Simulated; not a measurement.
Mg2Sn:
```
Mg2Sn
1.0
    0.00000     3.37293     3.37293
    3.37293     0.00000     3.37293
    3.37293     3.37293     0.00000
Sn Mg
1 2
Direct
  0.00000   0.00000   0.00000
  0.25000   0.25000   0.25000
  0.75000   0.75000   0.75000
```

Relaxed with PBEsol. Special points in fractions of this cell's reciprocal vectors: Γ (0.000, 0.000, 0.000); X (0.500, 0.000, 0.500); U (0.625, 0.250, 0.625); K (0.375, 0.375, 0.750); L (0.500, 0.500, 0.500); W (0.500, 0.250, 0.750).

**Question.** List the band energies nearest the Fermi level at these points for PBEsol (plane waves, PAW).

**Answer.** In eV from the Fermi level; about four levels below and three above (degenerate sets whole), none deeper than 8.9 eV; points with the same levels are listed once.

| k | below | above |
|---|---|---|
| Γ | – | 0.03 0.03 0.03 |
| X | -4.58 -2.08 -2.08 -0.09 | 0.13 7.26 7.26 |
| U | -7.37 -4.16 -3.53 -1.76 | 0.39 2.63 5.36 |
| L | -7.85 -4.81 -0.80 -0.80 | 0.72 2.25 2.25 |
| W | -7.31 -3.76 -3.76 -2.70 | 2.64 3.03 3.03 |

Space group Fm-3m (fluorite or antifluorite type). Symmetry was held in the PBEsol relaxation. The measured gap is 0.36 eV (indirect, Γ–X; temperature not stated; as given in Byungki Ryu, Sungjin Park, Eun-Ae Choi et al., Journal of the Korean Physical Society (2019), arXiv:1905.06140), which this level misses. Spin–orbit coupling is left out wherever it is not named.

Potentials: the later of the program's two PAW sets.
